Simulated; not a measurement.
We consider zinc-blende HgS (metastable phase), described by r²SCAN+SOC (plane waves, PAW).

Numerical settings: plane-wave cutoff 560 eV, 10×10×10 k mesh, Fermi–Dirac smearing 0.01 eV, PAW data made under PBE.

Energies at three volumes about the minimum:

```csv
V (Å³/atom),E − E_lowest (meV/atom)
25.240,2.01
25.755,0.00
26.270,1.87
```

Q: Fit a parabola by hand: where is the minimum, what lattice constant follows, and what is the bulk modulus?

A: Slopes: (0.00 − 2.01)/(25.755 − 25.240) = -3.903 and (1.87 − 0.00)/(26.270 − 25.755) = 3.631 meV/Å³. Curvature E″ = 2 × (3.631 − (-3.903))/(26.270 − 25.240) = 14.629 meV/Å⁶. From the middle of the first interval, the slope vanishes at V0 = 25.4975 − (-3.903)/14.629 = 25.764 Å³/atom. B = V0 E″ = 25.764 × 14.629 meV/Å³ × 0.1602 GPa per meV/Å³ = 60.4 GPa. With 8 atoms in the cube, a = (8 × 25.764)^(1/3) = 5.907 Å. The full Birch–Murnaghan fit to all volumes gives V0 = 25.754 Å³/atom and B0 = 60.2 GPa.

Measured, for comparison: lattice constant a 5.841 Å (295 K, no zero-point or thermal correction; as tabulated in Cardona et al. (2009), arXiv:0908.2634).

The program is an electronic-structure code.
